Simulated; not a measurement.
# BSiH2 (doublet): PBE0, B3LYP over a scan of the distance Si1–B2, 6-31G

Aim: run BSiH2 (doublet) with these functionals over a scan of the distance Si1–B2, and hold them against the top wave-function level at the same points.

The runs use an electronic-structure code, Gaussian basis; 6-31G, all electrons in the functionals.

To be run: PBE0, B3LYP, at 1.565 Å; 1.706 Å; 1.925 Å; 2.115 Å; 2.376 Å; 2.689 Å; 3.025 Å; 3.632 Å; 4.192 Å; 5.295 Å; 6.410 Å.

1 further run of the same task is left out (for a known fault of the program).

## 1. What is computed

The geometry derives from a PBE0/def2-TZVP stationary point (not a proven minimum). One bond is set to the value named and the two fragments are kept rigid.

4 atoms, charge 0, spin multiplicity 2.

Atoms are counted from 1 here; the program's logs count them from 0.

Bond lengths: Si1–B2 1.925 Å, B2–H3 1.203 Å, B2–H4 1.203 Å. Angles: Si1–B2–H3 121.5°, Si1–B2–H4 121.5°, H3–B2–H4 117.1°.

No dispersion term is added. B3LYP takes the VWN-RPA correlation.

The geometry shown and the zero of energy belong to the point 1.925 Å. The yardstick, FCI, and other wave-function levels (R restricted, U unrestricted, valence and pair active spaces) come from earlier runs.

## 2. PBE0, 1.565 Å

Input file in.yaml:

```yaml
crystal:
  periodic: [false, false, false]
  atoms:
    - {symbol: Si, position_ang: [0.000000, 0.000000, 0.521593]}
    - {symbol: B, position_ang: [0.000000, 0.000000, -1.043407]}
    - {symbol: H, position_ang: [0.000000, -1.025810, -1.671196]}
    - {symbol: H, position_ang: [0.000000, 1.025810, -1.671196]}
basis:
  gaussian: {orbitals: 6-31G}
magnetization: {spin_polarized: true, initial_magnetization: 1}
hamiltonian: {xc: {name: PBE0}}
output: {orbitals: {seedname: orbitals}}
```

The run is started by

```
$ dft run in.yaml --threads 1 --pin off --events-out ev --progress --plain --max-ram 4096MiB --backend cpu
```

The program printed:

```text
Functional definition: PBE0
  name "PBE0"
  cite "Adamo & Barone, J. Chem. Phys. 110, 6158 (1999) doi:10.1063/1.478522"
  cite "Perdew, Burke & Ernzerhof, Phys. Rev. Lett. 77, 3865 (1996) doi:10.1103/PhysRevLett.77.3865"
  parent pbe
  parameter a = 0.25
  parameter kappa = 0.804
  parameter beta = 0.06672455060314922
  exchange = (1 - a)*pbe_x(kappa = kappa, mu = beta*pi^2/3) + a*exact_x
  correlation = pbe_c(beta = beta)
330 factors; integrals over basis functions are off by at most 2.5e-4 eV
mean field evaluation 1: about -8570.0620 eV, gradient 2.7e1 eV
mean field evaluation 2: about -8557.0868 eV, gradient 4.5e1 eV
mean field evaluation 4: about -8575.2674 eV, gradient 1.5e0 eV
mean field evaluation 8: about -8575.3502 eV, gradient 1.2e-1 eV
mean field evaluation 16: about -8575.3504 eV, gradient 1.8e-4 eV
mean field evaluation 32: about -8575.7067 eV, gradient 2.7e-5 eV
mean field -8575.70668355 eV, -315.1514077975 hartree, gradient 5.8e-6 eV, S^2 0.752075; 3 other end points of the search recorded, 0 dependent functions left out
reference -8575.70670271 eV, -315.1514085019 hartree; 11, 10 occupied and 15, 16 virtual orbitals, 330 factors
Total energy: -8575.70670271 eV, -315.1514085019 hartree
```

It took 1.4 s on 1 thread of AMD EPYC 7R13, shared host.

From the report: ⟨S²⟩ of the determinant 0.752 (pure doublet: 0.75).

## 3. PBE0, 1.706 Å

Input file in.yaml:

```yaml
crystal:
  periodic: [false, false, false]
  atoms:
    - {symbol: Si, position_ang: [0.000000, 0.000000, 0.565800]}
    - {symbol: B, position_ang: [0.000000, 0.000000, -1.140200]}
    - {symbol: H, position_ang: [0.000000, -1.025810, -1.767989]}
    - {symbol: H, position_ang: [0.000000, 1.025810, -1.767989]}
basis:
  gaussian: {orbitals: 6-31G}
magnetization: {spin_polarized: true, initial_magnetization: 1}
hamiltonian: {xc: {name: PBE0}}
output: {forces: true, orbitals: {seedname: orbitals}}
```

Launched as before.

The program printed (excerpt; [...] marks lines left out):

```text
Functional definition: PBE0
  name "PBE0"
  cite "Adamo & Barone, J. Chem. Phys. 110, 6158 (1999) doi:10.1063/1.478522"
  cite "Perdew, Burke & Ernzerhof, Phys. Rev. Lett. 77, 3865 (1996) doi:10.1103/PhysRevLett.77.3865"
  parent pbe
[...]
330 factors; integrals over basis functions are off by at most 2.5e-4 eV
[...]
mean field -8577.14625269 eV, -315.2043109878 hartree, gradient 2.8e-5 eV, S^2 0.751867; 2 other end points of the search recorded, 0 dependent functions left out
[...]
reference -8577.14627205 eV, -315.2043116994 hartree; 11, 10 occupied and 15, 16 virtual orbitals, 330 factors
Total energy: -8577.14627205 eV, -315.2043116994 hartree
Atom 0 at     0.000000     0.000000     0.565800 Å, force     0.000000    -0.000000     6.663395 eV/Å
Atom 1 at     0.000000     0.000000    -1.140200 Å, force    -0.000000     0.000000    -6.361000 eV/Å
Atom 2 at     0.000000    -1.025810    -1.767989 Å, force     0.000000     0.074327    -0.151198 eV/Å
Atom 3 at     0.000000     1.025810    -1.767989 Å, force     0.000000    -0.074327    -0.151198 eV/Å
Dipole moment:     0.000000    -0.000000    -0.066956 e Å
```

It took 0.84 s on 1 thread of AMD EPYC 7R13, shared host.

From the report: ⟨S²⟩ of the determinant 0.752 (pure doublet: 0.75).

## 4. PBE0, 1.925 Å

Input file in.yaml:

```yaml
crystal:
  periodic: [false, false, false]
  atoms:
    - {symbol: Si, position_ang: [0.000000, 0.000000, 0.634524]}
    - {symbol: B, position_ang: [0.000000, 0.000000, -1.290679]}
    - {symbol: H, position_ang: [0.000000, -1.025810, -1.918468]}
    - {symbol: H, position_ang: [0.000000, 1.025810, -1.918468]}
basis:
  gaussian: {orbitals: 6-31G}
magnetization: {spin_polarized: true, initial_magnetization: 1}
hamiltonian: {xc: {name: PBE0}}
output: {forces: true, orbitals: {seedname: orbitals}}
```

Same command.

The program printed (excerpt; [...] marks lines left out):

```text
Functional definition: PBE0
  name "PBE0"
  cite "Adamo & Barone, J. Chem. Phys. 110, 6158 (1999) doi:10.1063/1.478522"
  cite "Perdew, Burke & Ernzerhof, Phys. Rev. Lett. 77, 3865 (1996) doi:10.1103/PhysRevLett.77.3865"
  parent pbe
[...]
330 factors; integrals over basis functions are off by at most 2.6e-4 eV
[...]
mean field -8577.84485708 eV, -315.2299842255 hartree, gradient 3.2e-5 eV, S^2 0.751468; 3 other end points of the search recorded, 0 dependent functions left out
[...]
reference -8577.84487676 eV, -315.2299849488 hartree; 11, 10 occupied and 15, 16 virtual orbitals, 330 factors
Total energy: -8577.84487676 eV, -315.2299849488 hartree
Atom 0 at     0.000000     0.000000     0.634524 Å, force     0.000000    -0.000000     0.601080 eV/Å
Atom 1 at     0.000000     0.000000    -1.290679 Å, force    -0.000000     0.000000    -0.550614 eV/Å
Atom 2 at     0.000000    -1.025810    -1.918468 Å, force     0.000000    -0.009272    -0.025233 eV/Å
Atom 3 at     0.000000     1.025810    -1.918468 Å, force     0.000000     0.009272    -0.025233 eV/Å
Dipole moment:    -0.000000    -0.000000    -0.009685 e Å
```

It took 0.85 s on 1 thread of AMD EPYC 7R13, shared host.

From the report: ⟨S²⟩ of the determinant 0.751 (pure doublet: 0.75).

## 5. PBE0, 2.115 Å

Input file in.yaml:

```yaml
crystal:
  periodic: [false, false, false]
  atoms:
    - {symbol: Si, position_ang: [0.000000, 0.000000, 0.694029]}
    - {symbol: B, position_ang: [0.000000, 0.000000, -1.420971]}
    - {symbol: H, position_ang: [0.000000, -1.025810, -2.048760]}
    - {symbol: H, position_ang: [0.000000, 1.025810, -2.048760]}
basis:
  gaussian: {orbitals: 6-31G}
magnetization: {spin_polarized: true, initial_magnetization: 1}
hamiltonian: {xc: {name: PBE0}}
output: {forces: true, orbitals: {seedname: orbitals}}
```

Same command.

The program printed (excerpt; [...] marks lines left out):

```text
Functional definition: PBE0
  name "PBE0"
  cite "Adamo & Barone, J. Chem. Phys. 110, 6158 (1999) doi:10.1063/1.478522"
  cite "Perdew, Burke & Ernzerhof, Phys. Rev. Lett. 77, 3865 (1996) doi:10.1103/PhysRevLett.77.3865"
  parent pbe
[...]
330 factors; integrals over basis functions are off by at most 2.6e-4 eV
[...]
mean field -8577.72388690 eV, -315.2255386535 hartree, gradient 2.9e-5 eV, S^2 0.751137; 3 other end points of the search recorded, 0 dependent functions left out
[...]
reference -8577.72390700 eV, -315.2255393921 hartree; 11, 10 occupied and 15, 16 virtual orbitals, 330 factors
Total energy: -8577.72390700 eV, -315.2255393921 hartree
Atom 0 at     0.000000     0.000000     0.694029 Å, force     0.000000    -0.000000    -1.564809 eV/Å
Atom 1 at     0.000000     0.000000    -1.420971 Å, force    -0.000000     0.000000     1.403276 eV/Å
Atom 2 at     0.000000    -1.025810    -2.048760 Å, force     0.000000    -0.045793     0.080766 eV/Å
Atom 3 at     0.000000     1.025810    -2.048760 Å, force     0.000000     0.045793     0.080766 eV/Å
Dipole moment:     0.000000    -0.000000     0.007103 e Å
```

Wall time 0.84 s (1 thread of AMD EPYC 7R13, shared host).

From the report: ⟨S²⟩ of the determinant 0.751 (pure doublet: 0.75).

From 1.925 Å: +0.121 eV.

## 6. PBE0, 2.376 Å

Input file in.yaml:

```yaml
crystal:
  periodic: [false, false, false]
  atoms:
    - {symbol: Si, position_ang: [0.000000, 0.000000, 0.775858]}
    - {symbol: B, position_ang: [0.000000, 0.000000, -1.600142]}
    - {symbol: H, position_ang: [0.000000, -1.025810, -2.227931]}
    - {symbol: H, position_ang: [0.000000, 1.025810, -2.227931]}
basis:
  gaussian: {orbitals: 6-31G}
magnetization: {spin_polarized: true, initial_magnetization: 1}
hamiltonian: {xc: {name: PBE0}}
output: {orbitals: {seedname: orbitals}}
```

Launched as before.

The program printed (excerpt; [...] marks lines left out):

```text
Functional definition: PBE0
  name "PBE0"
  cite "Adamo & Barone, J. Chem. Phys. 110, 6158 (1999) doi:10.1063/1.478522"
  cite "Perdew, Burke & Ernzerhof, Phys. Rev. Lett. 77, 3865 (1996) doi:10.1103/PhysRevLett.77.3865"
  parent pbe
[...]
330 factors; integrals over basis functions are off by at most 2.6e-4 eV
[...]
mean field -8577.15786464 eV, -315.2047377190 hartree, gradient 2.3e-5 eV, S^2 0.751067; 2 other end points of the search recorded, 0 dependent functions left out
reference -8577.15788565 eV, -315.2047384910 hartree; 11, 10 occupied and 15, 16 virtual orbitals, 330 factors
Total energy: -8577.15788565 eV, -315.2047384910 hartree
```

Wall time 0.88 s (1 thread of AMD EPYC 7R13, shared host).

From the report: ⟨S²⟩ of the determinant 0.751 (pure doublet: 0.75).

From 1.925 Å: +0.687 eV.

Orbitals, density, ELF and potential are computed afterwards from the orbital file.

Frontier orbitals at PBE0/6-31G (alpha spin), with the share of their density that lies nearest to each atom:

| orbital | energy (eV) | lies on |
| --- | --- | --- |
| HOMO-1 | -6.62 | Si1 56 %; B2 32 %; H3, H4 about 6 % each |
| HOMO | -5.74 | Si1 83 %; B2 13 % |
| LUMO | -3.27 | Si1 93 % |

ELF in a plane through or near 4 of the atoms.

Values, 10 rows by 14 columns:
```
0.00 0.00 0.00 0.00 0.00 0.00 0.00 0.00 0.00 0.00 0.00 0.00 0.00 0.00
0.00 0.00 0.00 0.00 0.00 0.01 0.01 0.00 0.00 0.00 0.00 0.00 0.00 0.00
0.00 0.00 0.00 0.00 0.63 0.97 0.89 0.14 0.01 0.00 0.01 0.05 0.02 0.00
0.00 0.00 0.00 0.14 0.97 1.00 1.00 0.53 0.18 0.12 0.26 0.61 0.50 0.07
0.00 0.00 0.00 0.04 0.56 0.95 0.73 0.65 0.85 0.18 0.32 0.84 0.93 0.46
0.00 0.00 0.00 0.02 0.30 0.77 0.35 0.38 0.92 0.28 0.76 0.72 0.95 0.53
0.00 0.00 0.00 0.13 0.92 1.00 1.00 0.73 0.57 0.34 0.32 0.87 0.81 0.25
0.00 0.00 0.00 0.06 0.95 1.00 0.99 0.36 0.06 0.04 0.10 0.32 0.23 0.02
0.00 0.00 0.00 0.00 0.16 0.70 0.55 0.04 0.00 0.00 0.00 0.01 0.00 0.00
0.00 0.00 0.00 0.00 0.00 0.00 0.00 0.00 0.00 0.00 0.00 0.00 0.00 0.00
```
The map spans 9.4 Å across and 7.3 Å up, centred on the molecule. Atoms in the plane (x, y in Å): Si1 (2.1, 0.0), B2 (-0.3, 0.0), H3 (-0.9, -1.0), H4 (-0.9, 1.0).

log10 of the density (e/Å³) in the same plane.

Ten even steps from '0' (-4.0) to '9' (1.5):
```
0000000000000000000000000000
0000000000000000000000000000
0000000001111110000000000000
0000000122333322111222211100
0000001233444333222222222110
0000012344555544333444433221
0000012345666554444444443321
0000012455777665555565554432
0000012445677766666786655432
0000012345677976668997665432
0000012345677976668997665432
0000012445677766666786655432
0000012455777665555565554432
0000012345666554444444443321
0000012344555544333444433221
0000001233444333222222222110
0000000122333322111222211100
0000000001111110000000000000
0000000000000000000000000000
0000000000000000000000000000
```
The map spans 9.4 Å across and 7.3 Å up, centred on the molecule. Atoms in the plane (x, y in Å): Si1 (2.1, 0.0), B2 (-0.3, 0.0), H3 (-0.9, -1.0), H4 (-0.9, 1.0).

On the surface of density 0.002 e/bohr³ the electrostatic potential runs from -0.50 to 2.35 V.

The spin density lies nearest to Si1 83 %; B2 13 %.

## 7. PBE0, 2.689 Å

Input file in.yaml:

```yaml
crystal:
  periodic: [false, false, false]
  atoms:
    - {symbol: Si, position_ang: [0.000000, 0.000000, 0.873990]}
    - {symbol: B, position_ang: [0.000000, 0.000000, -1.815010]}
    - {symbol: H, position_ang: [0.000000, -1.025810, -2.442799]}
    - {symbol: H, position_ang: [0.000000, 1.025810, -2.442799]}
basis:
  gaussian: {orbitals: 6-31G}
magnetization: {spin_polarized: true, initial_magnetization: 1}
hamiltonian: {xc: {name: PBE0}}
output: {orbitals: {seedname: orbitals}}
```

Launched as before.

The program printed (excerpt; [...] marks lines left out):

```text
Functional definition: PBE0
  name "PBE0"
  cite "Adamo & Barone, J. Chem. Phys. 110, 6158 (1999) doi:10.1063/1.478522"
  cite "Perdew, Burke & Ernzerhof, Phys. Rev. Lett. 77, 3865 (1996) doi:10.1103/PhysRevLett.77.3865"
  parent pbe
[...]
330 factors; integrals over basis functions are off by at most 2.7e-4 eV
[...]
mean field -8576.34571158 eV, -315.1748916448 hartree, gradient 4.2e-6 eV, S^2 0.754066; 4 other end points of the search recorded, 0 dependent functions left out
reference -8576.34573319 eV, -315.1748924387 hartree; 11, 10 occupied and 15, 16 virtual orbitals, 330 factors
Total energy: -8576.34573319 eV, -315.1748924387 hartree
```

It took 0.99 s on 1 thread of AMD EPYC 7R13, shared host.

From the report: ⟨S²⟩ of the determinant 0.754 (pure doublet: 0.75).

From 1.925 Å: +1.499 eV.

## 8. PBE0, 3.025 Å

Input file in.yaml:

```yaml
crystal:
  periodic: [false, false, false]
  atoms:
    - {symbol: Si, position_ang: [0.000000, 0.000000, 0.979333]}
    - {symbol: B, position_ang: [0.000000, 0.000000, -2.045667]}
    - {symbol: H, position_ang: [0.000000, -1.025810, -2.673456]}
    - {symbol: H, position_ang: [0.000000, 1.025810, -2.673456]}
basis:
  gaussian: {orbitals: 6-31G}
magnetization: {spin_polarized: true, initial_magnetization: 1}
hamiltonian: {xc: {name: PBE0}}
output: {forces: true, orbitals: {seedname: orbitals}}
```

Same command.

The program printed (excerpt; [...] marks lines left out):

```text
Functional definition: PBE0
  name "PBE0"
  cite "Adamo & Barone, J. Chem. Phys. 110, 6158 (1999) doi:10.1063/1.478522"
  cite "Perdew, Burke & Ernzerhof, Phys. Rev. Lett. 77, 3865 (1996) doi:10.1103/PhysRevLett.77.3865"
  parent pbe
[...]
330 factors; integrals over basis functions are off by at most 2.7e-4 eV
[...]
mean field -8575.54292068 eV, -315.1453896234 hartree, gradient 4.4e-6 eV, S^2 0.806759; 4 other end points of the search recorded, 0 dependent functions left out
[...]
reference -8575.54294299 eV, -315.1453904431 hartree; 11, 10 occupied and 15, 16 virtual orbitals, 330 factors
Total energy: -8575.54294299 eV, -315.1453904431 hartree
Atom 0 at     0.000000     0.000000     0.979333 Å, force     0.000000    -0.000000    -2.152962 eV/Å
Atom 1 at     0.000000     0.000000    -2.045667 Å, force    -0.000000     0.000000     1.448341 eV/Å
Atom 2 at     0.000000    -1.025810    -2.673456 Å, force     0.000000    -0.145352     0.352311 eV/Å
Atom 3 at     0.000000     1.025810    -2.673456 Å, force     0.000000     0.145352     0.352311 eV/Å
Dipole moment:     0.000000    -0.000000    -0.015030 e Å
```

Run time: 1.2 s. Hardware: 1 thread of AMD EPYC 7R13, shared host.

From the report: ⟨S²⟩ of the determinant 0.807 (pure doublet: 0.75).

From 1.925 Å: +2.302 eV.

The fields below are evaluated on a grid from the run's orbitals.

Frontier orbitals at PBE0/6-31G (alpha spin), with the share of their density that lies nearest to each atom:

| orbital | energy (eV) | lies on |
| --- | --- | --- |
| HOMO | -5.53 | Si1 96 % |
| LUMO | -3.34 | Si1 98 % |

ELF in a plane through or near 4 of the atoms.

Values, 10 rows by 14 columns:
```
0.00 0.00 0.00 0.00 0.00 0.00 0.00 0.00 0.00 0.00 0.00 0.00 0.00 0.00
0.00 0.00 0.00 0.00 0.00 0.01 0.01 0.00 0.00 0.00 0.00 0.00 0.00 0.00
0.00 0.00 0.00 0.00 0.59 0.97 0.68 0.03 0.01 0.01 0.01 0.02 0.02 0.00
0.00 0.00 0.00 0.09 0.97 1.00 0.97 0.39 0.27 0.18 0.20 0.41 0.39 0.11
0.00 0.00 0.00 0.03 0.49 0.94 0.56 0.83 0.82 0.69 0.34 0.62 0.89 0.53
0.00 0.00 0.00 0.01 0.24 0.75 0.49 0.71 0.88 0.62 0.68 0.39 0.93 0.61
0.00 0.00 0.00 0.09 0.90 1.00 0.97 0.72 0.59 0.54 0.27 0.75 0.74 0.33
0.00 0.00 0.00 0.04 0.94 1.00 0.92 0.18 0.11 0.06 0.07 0.16 0.16 0.03
0.00 0.00 0.00 0.00 0.13 0.71 0.32 0.01 0.00 0.00 0.00 0.00 0.00 0.00
0.00 0.00 0.00 0.00 0.00 0.00 0.00 0.00 0.00 0.00 0.00 0.00 0.00 0.00
```
The map spans 10.4 Å across and 7.3 Å up, centred on the molecule. Atoms in the plane (x, y in Å): Si1 (2.6, 0.0), B2 (-0.4, 0.0), H3 (-1.1, -1.0), H4 (-1.1, 1.0).

On the surface of density 0.002 e/bohr³ the electrostatic potential runs from -0.34 to 2.32 V.

The spin density lies nearest to Si1 85 %; B2 12 % (beta excess).

## 9. PBE0, 3.632 Å

Input file in.yaml:

```yaml
crystal:
  periodic: [false, false, false]
  atoms:
    - {symbol: Si, position_ang: [0.000000, 0.000000, 1.169640]}
    - {symbol: B, position_ang: [0.000000, 0.000000, -2.462360]}
    - {symbol: H, position_ang: [0.000000, -1.025810, -3.090149]}
    - {symbol: H, position_ang: [0.000000, 1.025810, -3.090149]}
basis:
  gaussian: {orbitals: 6-31G}
magnetization: {spin_polarized: true, initial_magnetization: 1}
hamiltonian: {xc: {name: PBE0}}
output: {orbitals: {seedname: orbitals}}
```

Same command.

The program printed (excerpt; [...] marks lines left out):

```text
Functional definition: PBE0
  name "PBE0"
  cite "Adamo & Barone, J. Chem. Phys. 110, 6158 (1999) doi:10.1063/1.478522"
  cite "Perdew, Burke & Ernzerhof, Phys. Rev. Lett. 77, 3865 (1996) doi:10.1103/PhysRevLett.77.3865"
  parent pbe
[...]
330 factors; integrals over basis functions are off by at most 2.7e-4 eV
[...]
mean field -8574.72740865 eV, -315.1154201089 hartree, gradient 3.6e-6 eV, S^2 1.441736; 12 other end points of the search recorded, 0 dependent functions left out
reference -8574.72743354 eV, -315.1154210237 hartree; 11, 10 occupied and 15, 16 virtual orbitals, 330 factors
Total energy: -8574.72743354 eV, -315.1154210237 hartree
```

Run time: 4.5 s. Hardware: 1 thread of AMD EPYC 7R13, shared host.

From the report: ⟨S²⟩ of the determinant 1.442 (pure doublet: 0.75). The determinant is far from a pure spin state, so its energy mixes those of several spin states (harmless only where they are near-degenerate, as at dissociation).

From 1.925 Å: +3.117 eV.

## 10. PBE0, 4.192 Å

Input file in.yaml:

```yaml
crystal:
  periodic: [false, false, false]
  atoms:
    - {symbol: Si, position_ang: [0.000000, 0.000000, 1.345212]}
    - {symbol: B, position_ang: [0.000000, 0.000000, -2.846788]}
    - {symbol: H, position_ang: [0.000000, -1.025810, -3.474577]}
    - {symbol: H, position_ang: [0.000000, 1.025810, -3.474577]}
basis:
  gaussian: {orbitals: 6-31G}
magnetization: {spin_polarized: true, initial_magnetization: 1}
hamiltonian: {xc: {name: PBE0}}
output: {forces: true, orbitals: {seedname: orbitals}}
```

Launched as before.

The program printed (excerpt; [...] marks lines left out):

```text
Functional definition: PBE0
  name "PBE0"
  cite "Adamo & Barone, J. Chem. Phys. 110, 6158 (1999) doi:10.1063/1.478522"
  cite "Perdew, Burke & Ernzerhof, Phys. Rev. Lett. 77, 3865 (1996) doi:10.1103/PhysRevLett.77.3865"
  parent pbe
[...]
330 factors; integrals over basis functions are off by at most 2.7e-4 eV
[...]
mean field -8574.50942378 eV, -315.1074093128 hartree, gradient 6.6e-11 eV, S^2 1.666975; 13 other end points of the search recorded, 0 dependent functions left out
[...]
reference -8574.50945000 eV, -315.1074102762 hartree; 11, 10 occupied and 15, 16 virtual orbitals, 330 factors
WARN: the results are in doubt because the forces break the atoms' symmetry
Total energy: -8574.50945000 eV, -315.1074102762 hartree
Atom 0 at     0.000000     0.000000     1.345212 Å, force    -0.000000    -0.000394    -0.202009 eV/Å
Atom 1 at     0.000000     0.000000    -2.846788 Å, force     0.000000    -0.006898    -0.592641 eV/Å
Atom 2 at     0.000000    -1.025810    -3.474577 Å, force    -0.000000    -0.189044     0.400361 eV/Å
Atom 3 at     0.000000     1.025810    -3.474577 Å, force    -0.000000     0.196336     0.394289 eV/Å
Dipole moment:    -0.000000    -0.002027    -0.073777 e Å
In doubt: the forces break the atoms' symmetry
```

Wall time 6.5 s (1 thread of AMD EPYC 7R13, shared host).

From the report: ⟨S²⟩ of the determinant 1.667 (pure doublet: 0.75). The determinant is far from a pure spin state, so its energy mixes those of several spin states (harmless only where they are near-degenerate, as at dissociation). The program marks this result as in doubt; its last lines say why.

From 1.925 Å: +3.335 eV.

## 11. PBE0, 5.295 Å

Input file in.yaml:

```yaml
crystal:
  periodic: [false, false, false]
  atoms:
    - {symbol: Si, position_ang: [0.000000, 0.000000, 4.285144]}
    - {symbol: B, position_ang: [0.000000, 0.000000, -1.009856]}
    - {symbol: H, position_ang: [0.000000, -1.025810, -1.637645]}
    - {symbol: H, position_ang: [0.000000, 1.025810, -1.637645]}
basis:
  gaussian: {orbitals: 6-31G}
magnetization: {spin_polarized: true, initial_magnetization: 1}
hamiltonian: {xc: {name: PBE0}}
output: {orbitals: {seedname: orbitals}}
```

The command is unchanged.

The program printed (excerpt; [...] marks lines left out):

```text
Functional definition: PBE0
  name "PBE0"
  cite "Adamo & Barone, J. Chem. Phys. 110, 6158 (1999) doi:10.1063/1.478522"
  cite "Perdew, Burke & Ernzerhof, Phys. Rev. Lett. 77, 3865 (1996) doi:10.1103/PhysRevLett.77.3865"
  parent pbe
[...]
330 factors; integrals over basis functions are off by at most 2.7e-4 eV
[...]
mean field -8574.42690283 eV, -315.1043767237 hartree, gradient 1.6e-6 eV, S^2 1.750787; 8 other end points of the search recorded, 0 dependent functions left out
reference -8574.42693079 eV, -315.1043777511 hartree; 11, 10 occupied and 15, 16 virtual orbitals, 330 factors
Total energy: -8574.42693079 eV, -315.1043777511 hartree
```

Run time: 5.5 s. Hardware: 1 thread of AMD EPYC 7R13, shared host.

From the report: ⟨S²⟩ of the determinant 1.751 (pure doublet: 0.75). The determinant is far from a pure spin state, so its energy mixes those of several spin states (harmless only where they are near-degenerate, as at dissociation).

From 1.925 Å: +3.418 eV.

(Part 1 of 2 ends here.)
